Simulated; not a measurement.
# SiH3+ (singlet): PBE-QIDH, RKS PBE0, RPA-PBE over a scan of the distance Si1–H3, cc-pVDZ, part 2 of 3

Gaussian basis; cc-pVDZ, all electrons in the functionals, frozen cores in the correlation of double hybrids and RPA. The steps go on from the part before.

## 11. PBE-QIDH, 4.012 Å

Input file in.yaml:

```yaml
crystal:
  periodic: [false, false, false]
  atoms:
    - {symbol: Si, position_ang: [0.041835, -0.070869, 0.000162]}
    - {symbol: H, position_ang: [1.513778, -0.056641, 0.000066]}
    - {symbol: H, position_ang: [-1.997654, 3.384065, -0.007755]}
    - {symbol: H, position_ang: [-0.681815, -1.352719, 0.003163]}
basis:
  gaussian: {orbitals: cc-pVDZ}
total_charge: 1
magnetization: {spin_polarized: true, initial_magnetization: 0}
hamiltonian: {xc: {name: PBE-QIDH}}
correlation: {electrons: outside_noble_gas}
```

Run with:

```
> dft run in.yaml --threads 1 --pin off --events-out ev --progress --plain --max-ram 2393MiB
```

Standard output, cut to the lines that bear on the results:

```text
Functional definition: PBE-QIDH
  name "PBE-QIDH"
  cite "Brémond, Sancho-García, Pérez-Jiménez & Adamo, J. Chem. Phys. 141, 031101 (2014) doi:10.1063/1.4890314"
  cite "Perdew, Burke & Ernzerhof, Phys. Rev. Lett. 77, 3865 (1996) doi:10.1103/PhysRevLett.77.3865"
[...]
315 factors; integrals over basis functions are off by at most 1.2e-3 eV
[...]
mean field -7905.87654901 eV, -290.5356043806 hartree, gradient 6.3e-6 eV, S^2 0.995505; 5 other end points of the search recorded, 0 dependent functions left out
5 core orbitals not correlated: weight in the atoms' cores, before any rotation towards them, 1.000 or more for the frozen orbitals, at most 0.000 for the correlated occupied ones
reference -7905.87656063 eV, -290.5356048077 hartree; 3, 3 occupied and 25, 25 virtual orbitals, 315 factors
second order -1.94020678 eV of doubles, -0.00000000 eV of singles
Total energy: -7906.52329623 eV, -290.5593719023 hartree
```

Run time: 4 s. Hardware: 1 thread of Intel Xeon Platinum 8259CL at 2.50GHz, shared host.

From the report: ⟨S²⟩ of the determinant 0.996 (pure singlet: 0.00). The determinant is far from a pure spin state, so its energy mixes those of several spin states (harmless only where they are near-degenerate, as at dissociation).

From 1.472 Å: +381.9 kJ/mol.

## 12. PBE-QIDH, 4.924 Å

Input file in.yaml:

```yaml
crystal:
  periodic: [false, false, false]
  atoms:
    - {symbol: Si, position_ang: [0.056856, -0.096315, 0.000221]}
    - {symbol: H, position_ang: [1.528799, -0.082087, 0.000125]}
    - {symbol: H, position_ang: [-2.446246, 4.143988, -0.009497]}
    - {symbol: H, position_ang: [-0.666794, -1.378165, 0.003222]}
basis:
  gaussian: {orbitals: cc-pVDZ}
total_charge: 1
magnetization: {spin_polarized: true, initial_magnetization: 0}
hamiltonian: {xc: {name: PBE-QIDH}}
correlation: {electrons: outside_noble_gas}
```

Launched as before.

Standard output, cut to the lines that bear on the results:

```text
Functional definition: PBE-QIDH
  name "PBE-QIDH"
  cite "Brémond, Sancho-García, Pérez-Jiménez & Adamo, J. Chem. Phys. 141, 031101 (2014) doi:10.1063/1.4890314"
  cite "Perdew, Burke & Ernzerhof, Phys. Rev. Lett. 77, 3865 (1996) doi:10.1103/PhysRevLett.77.3865"
[...]
314 factors; integrals over basis functions are off by at most 1.2e-3 eV
[...]
mean field -7905.86162233 eV, -290.5350558350 hartree, gradient 2.0e-6 eV, S^2 1.002719; 5 other end points of the search recorded, 0 dependent functions left out
5 core orbitals not correlated: weight in the atoms' cores, before any rotation towards them, 1.000 or more for the frozen orbitals, at most 0.000 for the correlated occupied ones
reference -7905.86163500 eV, -290.5350563008 hartree; 3, 3 occupied and 25, 25 virtual orbitals, 314 factors
second order -1.93561855 eV of doubles, -0.00000000 eV of singles
Total energy: -7906.50684119 eV, -290.5587671907 hartree
```

It took 2.4 s on 1 thread of Intel Xeon Platinum 8259CL at 2.50GHz, shared host.

From the report: ⟨S²⟩ of the determinant 1.003 (pure singlet: 0.00). The determinant is far from a pure spin state, so its energy mixes those of several spin states (harmless only where they are near-degenerate, as at dissociation).

From 1.472 Å: +383.5 kJ/mol.

## 13. RKS PBE0, 2.395 Å

Input file in.yaml:

```yaml
crystal:
  periodic: [false, false, false]
  atoms:
    - {symbol: Si, position_ang: [0.015202, -0.025752, 0.000059]}
    - {symbol: H, position_ang: [1.487145, -0.011525, -0.000037]}
    - {symbol: H, position_ang: [-1.202290, 2.036701, -0.004667]}
    - {symbol: H, position_ang: [-0.708448, -1.307603, 0.003060]}
basis:
  gaussian: {orbitals: cc-pVDZ}
total_charge: 1
hamiltonian: {xc: {name: PBE0}}
```

Same command.

Standard output, cut to the lines that bear on the results:

```text
Functional definition: PBE0
  name "PBE0"
  cite "Adamo & Barone, J. Chem. Phys. 110, 6158 (1999) doi:10.1063/1.478522"
  cite "Perdew, Burke & Ernzerhof, Phys. Rev. Lett. 77, 3865 (1996) doi:10.1103/PhysRevLett.77.3865"
  parent pbe
[...]
311 factors; integrals over basis functions are off by at most 1.7e-3 eV
[...]
mean field -7910.25975324 eV, -290.6966841651 hartree, gradient 1.5e-5 eV, S^2 0.000000; 0 other end points of the search recorded, 0 dependent functions left out
reference -7910.25977413 eV, -290.6966849327 hartree; 8, 8 occupied and 25, 25 virtual orbitals, 311 factors
Total energy: -7910.25977413 eV, -290.6966849327 hartree
```

Run time: 0.48 s. Hardware: 1 thread of Intel Xeon Platinum 8259CL at 2.50GHz, shared host.

## 14. RKS PBE0, 2.754 Å

Input file in.yaml:

```yaml
crystal:
  periodic: [false, false, false]
  atoms:
    - {symbol: Si, position_ang: [0.021115, -0.035769, 0.000082]}
    - {symbol: H, position_ang: [1.493058, -0.021542, -0.000014]}
    - {symbol: H, position_ang: [-1.378873, 2.335838, -0.005353]}
    - {symbol: H, position_ang: [-0.702535, -1.317619, 0.003083]}
basis:
  gaussian: {orbitals: cc-pVDZ}
total_charge: 1
hamiltonian: {xc: {name: PBE0}}
```

Same command.

Standard output, cut to the lines that bear on the results:

```text
Functional definition: PBE0
  name "PBE0"
  cite "Adamo & Barone, J. Chem. Phys. 110, 6158 (1999) doi:10.1063/1.478522"
  cite "Perdew, Burke & Ernzerhof, Phys. Rev. Lett. 77, 3865 (1996) doi:10.1103/PhysRevLett.77.3865"
  parent pbe
[...]
314 factors; integrals over basis functions are off by at most 1.2e-3 eV
[...]
mean field -7909.24918453 eV, -290.6595464500 hartree, gradient 3.3e-5 eV, S^2 0.000000; 0 other end points of the search recorded, 0 dependent functions left out
reference -7909.24920578 eV, -290.6595472307 hartree; 8, 8 occupied and 25, 25 virtual orbitals, 314 factors
Total energy: -7909.24920578 eV, -290.6595472307 hartree
```

Run time: 0.48 s. Hardware: 1 thread of Intel Xeon Platinum 8259CL at 2.50GHz, shared host.

## 15. RKS PBE0, 3.185 Å

Input file in.yaml:

```yaml
crystal:
  periodic: [false, false, false]
  atoms:
    - {symbol: Si, position_ang: [0.028214, -0.047794, 0.000110]}
    - {symbol: H, position_ang: [1.500156, -0.033567, 0.000014]}
    - {symbol: H, position_ang: [-1.590872, 2.694968, -0.006176]}
    - {symbol: H, position_ang: [-0.695436, -1.329645, 0.003111]}
basis:
  gaussian: {orbitals: cc-pVDZ}
total_charge: 1
hamiltonian: {xc: {name: PBE0}}
```

Launched as before.

Standard output, cut to the lines that bear on the results:

```text
Functional definition: PBE0
  name "PBE0"
  cite "Adamo & Barone, J. Chem. Phys. 110, 6158 (1999) doi:10.1063/1.478522"
  cite "Perdew, Burke & Ernzerhof, Phys. Rev. Lett. 77, 3865 (1996) doi:10.1103/PhysRevLett.77.3865"
  parent pbe
[...]
314 factors; integrals over basis functions are off by at most 1.2e-3 eV
[...]
mean field -7908.39335436 eV, -290.6280952713 hartree, gradient 1.2e-5 eV, S^2 0.000000; 0 other end points of the search recorded, 0 dependent functions left out
reference -7908.39337673 eV, -290.6280960932 hartree; 8, 8 occupied and 25, 25 virtual orbitals, 314 factors
Total energy: -7908.39337673 eV, -290.6280960932 hartree
```

Wall time 0.45 s (1 thread of Intel Xeon Platinum 8259CL at 2.50GHz, shared host).

## 16. RKS PBE0, 4.012 Å

Input file in.yaml:

```yaml
crystal:
  periodic: [false, false, false]
  atoms:
    - {symbol: Si, position_ang: [0.041835, -0.070869, 0.000162]}
    - {symbol: H, position_ang: [1.513778, -0.056641, 0.000066]}
    - {symbol: H, position_ang: [-1.997654, 3.384065, -0.007755]}
    - {symbol: H, position_ang: [-0.681815, -1.352719, 0.003163]}
basis:
  gaussian: {orbitals: cc-pVDZ}
total_charge: 1
hamiltonian: {xc: {name: PBE0}}
```

Same command.

Standard output, cut to the lines that bear on the results:

```text
Functional definition: PBE0
  name "PBE0"
  cite "Adamo & Barone, J. Chem. Phys. 110, 6158 (1999) doi:10.1063/1.478522"
  cite "Perdew, Burke & Ernzerhof, Phys. Rev. Lett. 77, 3865 (1996) doi:10.1103/PhysRevLett.77.3865"
  parent pbe
[...]
315 factors; integrals over basis functions are off by at most 1.2e-3 eV
[...]
mean field -7907.54138905 eV, -290.5967861237 hartree, gradient 4.2e-6 eV, S^2 0.000000; 0 other end points of the search recorded, 0 dependent functions left out
reference -7907.54141333 eV, -290.5967870159 hartree; 8, 8 occupied and 25, 25 virtual orbitals, 315 factors
Total energy: -7907.54141333 eV, -290.5967870159 hartree
```

Run time: 0.9 s. Hardware: 1 thread of Intel Xeon Platinum 8259CL at 2.50GHz, shared host.

## 17. RKS PBE0, 4.924 Å

Input file in.yaml:

```yaml
crystal:
  periodic: [false, false, false]
  atoms:
    - {symbol: Si, position_ang: [0.056856, -0.096315, 0.000221]}
    - {symbol: H, position_ang: [1.528799, -0.082087, 0.000125]}
    - {symbol: H, position_ang: [-2.446246, 4.143988, -0.009497]}
    - {symbol: H, position_ang: [-0.666794, -1.378165, 0.003222]}
basis:
  gaussian: {orbitals: cc-pVDZ}
total_charge: 1
hamiltonian: {xc: {name: PBE0}}
```

Same command.

Standard output, cut to the lines that bear on the results:

```text
Functional definition: PBE0
  name "PBE0"
  cite "Adamo & Barone, J. Chem. Phys. 110, 6158 (1999) doi:10.1063/1.478522"
  cite "Perdew, Burke & Ernzerhof, Phys. Rev. Lett. 77, 3865 (1996) doi:10.1103/PhysRevLett.77.3865"
  parent pbe
[...]
314 factors; integrals over basis functions are off by at most 1.2e-3 eV
[...]
mean field -7907.23196278 eV, -290.5854149178 hartree, gradient 2.1e-5 eV, S^2 0.000000; 0 other end points of the search recorded, 0 dependent functions left out
reference -7907.23198876 eV, -290.5854158726 hartree; 8, 8 occupied and 25, 25 virtual orbitals, 314 factors
Total energy: -7907.23198876 eV, -290.5854158726 hartree
```

It took 0.63 s on 1 thread of Intel Xeon Platinum 8259CL at 2.50GHz, shared host.

## 18. RPA-PBE, 1.161 Å

Input file in.yaml:

```yaml
crystal:
  periodic: [false, false, false]
  atoms:
    - {symbol: Si, position_ang: [-0.005122, 0.008678, -0.000020]}
    - {symbol: H, position_ang: [1.466820, 0.022904, -0.000116]}
    - {symbol: H, position_ang: [-0.595313, 1.008473, -0.002311]}
    - {symbol: H, position_ang: [-0.728774, -1.273172, 0.002981]}
basis:
  gaussian: {orbitals: cc-pVDZ}
total_charge: 1
hamiltonian: {xc: {name: PBE}}
correlation: {method: rpa, electrons: outside_noble_gas}
```

Same command.

Standard output, cut to the lines that bear on the results:

```text
Functional definition: PBE
  name "PBE"
  cite "Perdew, Burke & Ernzerhof, Phys. Rev. Lett. 77, 3865 (1996) doi:10.1103/PhysRevLett.77.3865"
  parent pbe
[...]
311 factors; integrals over basis functions are off by at most 1.3e-3 eV
[...]
mean field -7910.36987747 eV, -290.7007311557 hartree, gradient 4.1e-7 eV, S^2 0.000000; 0 other end points of the search recorded, 0 dependent functions left out
5 core orbitals not correlated: weight in the atoms' cores, before any rotation towards them, 1.000 or more for the frozen orbitals, at most 0.000 for the correlated occupied ones
reference -7898.92682644 eV, -290.2802067868 hartree; 3, 3 occupied and 25, 25 virtual orbitals, 311 factors
Total energy: -7904.16077755 eV, -290.4725509424 hartree
```

It took 0.63 s on 1 thread of Intel Xeon Platinum 8259CL at 2.50GHz, shared host.

## 19. RPA-PBE, 1.321 Å

Input file in.yaml:

```yaml
crystal:
  periodic: [false, false, false]
  atoms:
    - {symbol: Si, position_ang: [-0.002487, 0.004213, -0.000010]}
    - {symbol: H, position_ang: [1.469456, 0.018438, -0.000106]}
    - {symbol: H, position_ang: [-0.674012, 1.141794, -0.002617]}
    - {symbol: H, position_ang: [-0.726139, -1.277636, 0.002991]}
basis:
  gaussian: {orbitals: cc-pVDZ}
total_charge: 1
hamiltonian: {xc: {name: PBE}}
correlation: {method: rpa, electrons: outside_noble_gas}
```

The command is unchanged.

Standard output, cut to the lines that bear on the results:

```text
Functional definition: PBE
  name "PBE"
  cite "Perdew, Burke & Ernzerhof, Phys. Rev. Lett. 77, 3865 (1996) doi:10.1103/PhysRevLett.77.3865"
  parent pbe
[...]
311 factors; integrals over basis functions are off by at most 1.4e-3 eV
[...]
mean field -7911.68292487 eV, -290.7489847575 hartree, gradient 1.5e-6 eV, S^2 0.000000; 0 other end points of the search recorded, 0 dependent functions left out
5 core orbitals not correlated: weight in the atoms' cores, before any rotation towards them, 1.000 or more for the frozen orbitals, at most 0.000 for the correlated occupied ones
reference -7900.19279081 eV, -290.3267301194 hartree; 3, 3 occupied and 25, 25 virtual orbitals, 311 factors
Total energy: -7905.44190380 eV, -290.5196314636 hartree
```

It took 0.93 s on 1 thread of Intel Xeon Platinum 8259CL at 2.50GHz, shared host.

## 20. RPA-PBE, 1.472 Å

Input file in.yaml:

```yaml
crystal:
  periodic: [false, false, false]
  atoms:
    - {symbol: Si, position_ang: [0.000000, 0.000000, 0.000000]}
    - {symbol: H, position_ang: [1.471943, 0.014227, -0.000096]}
    - {symbol: H, position_ang: [-0.748293, 1.267623, -0.002905]}
    - {symbol: H, position_ang: [-0.723650, -1.281850, 0.003001]}
basis:
  gaussian: {orbitals: cc-pVDZ}
total_charge: 1
hamiltonian: {xc: {name: PBE}}
correlation: {method: rpa, electrons: outside_noble_gas}
```

The command is unchanged.

Standard output, cut to the lines that bear on the results:

```text
Functional definition: PBE
  name "PBE"
  cite "Perdew, Burke & Ernzerhof, Phys. Rev. Lett. 77, 3865 (1996) doi:10.1103/PhysRevLett.77.3865"
  parent pbe
[...]
311 factors; integrals over basis functions are off by at most 1.2e-3 eV
[...]
mean field -7912.03239213 eV, -290.7618274424 hartree, gradient 3.4e-7 eV, S^2 0.000000; 0 other end points of the search recorded, 0 dependent functions left out
5 core orbitals not correlated: weight in the atoms' cores, before any rotation towards them, 1.000 or more for the frozen orbitals, at most 0.000 for the correlated occupied ones
reference -7900.45709438 eV, -290.3364430964 hartree; 3, 3 occupied and 25, 25 virtual orbitals, 311 factors
Total energy: -7905.75128645 eV, -290.5310010664 hartree
```

It took 0.69 s on 1 thread of Intel Xeon Platinum 8259CL at 2.50GHz, shared host.

## 21. RPA-PBE, 1.631 Å

Input file in.yaml:

```yaml
crystal:
  periodic: [false, false, false]
  atoms:
    - {symbol: Si, position_ang: [0.002619, -0.004436, 0.000010]}
    - {symbol: H, position_ang: [1.474561, 0.009794, -0.000086]}
    - {symbol: H, position_ang: [-0.826498, 1.400098, -0.003209]}
    - {symbol: H, position_ang: [-0.721029, -1.286287, 0.003011]}
basis:
  gaussian: {orbitals: cc-pVDZ}
total_charge: 1
hamiltonian: {xc: {name: PBE}}
correlation: {method: rpa, electrons: outside_noble_gas}
```

Same command.

Standard output, cut to the lines that bear on the results:

```text
Functional definition: PBE
  name "PBE"
  cite "Perdew, Burke & Ernzerhof, Phys. Rev. Lett. 77, 3865 (1996) doi:10.1103/PhysRevLett.77.3865"
  parent pbe
[...]
312 factors; integrals over basis functions are off by at most 1.4e-3 eV
[...]
mean field -7911.90234147 eV, -290.7570481690 hartree, gradient 7.3e-7 eV, S^2 0.000000; 0 other end points of the search recorded, 0 dependent functions left out
5 core orbitals not correlated: weight in the atoms' cores, before any rotation towards them, 1.000 or more for the frozen orbitals, at most 0.000 for the correlated occupied ones
reference -7900.21021410 eV, -290.3273704134 hartree; 3, 3 occupied and 25, 25 virtual orbitals, 312 factors
Total energy: -7905.57858876 eV, -290.5246545433 hartree
```

Run time: 0.6 s. Hardware: 1 thread of Intel Xeon Platinum 8259CL at 2.50GHz, shared host.

From 1.472 Å: +16.7 kJ/mol.

## 22. RPA-PBE, 1.839 Å

Input file in.yaml:

```yaml
crystal:
  periodic: [false, false, false]
  atoms:
    - {symbol: Si, position_ang: [0.006044, -0.010239, 0.000023]}
    - {symbol: H, position_ang: [1.477987, 0.003989, -0.000073]}
    - {symbol: H, position_ang: [-0.928807, 1.573415, -0.003606]}
    - {symbol: H, position_ang: [-0.717605, -1.292090, 0.003024]}
basis:
  gaussian: {orbitals: cc-pVDZ}
total_charge: 1
hamiltonian: {xc: {name: PBE}}
correlation: {method: rpa, electrons: outside_noble_gas}
```

The command is unchanged.

Standard output, cut to the lines that bear on the results:

```text
Functional definition: PBE
  name "PBE"
  cite "Perdew, Burke & Ernzerhof, Phys. Rev. Lett. 77, 3865 (1996) doi:10.1103/PhysRevLett.77.3865"
  parent pbe
[...]
313 factors; integrals over basis functions are off by at most 1.9e-3 eV
[...]
mean field -7911.36969790 eV, -290.7374738787 hartree, gradient 3.2e-6 eV, S^2 0.000000; 0 other end points of the search recorded, 0 dependent functions left out
5 core orbitals not correlated: weight in the atoms' cores, before any rotation towards them, 1.000 or more for the frozen orbitals, at most 0.000 for the correlated occupied ones
reference -7899.49708275 eV, -290.3011633197 hartree; 3, 3 occupied and 25, 25 virtual orbitals, 313 factors
Total energy: -7904.99761075 eV, -290.5033039954 hartree
```

Wall time 0.72 s (1 thread of Intel Xeon Platinum 8259CL at 2.50GHz, shared host).

From 1.472 Å: +72.7 kJ/mol.

(Continued in part 3 of 3.)
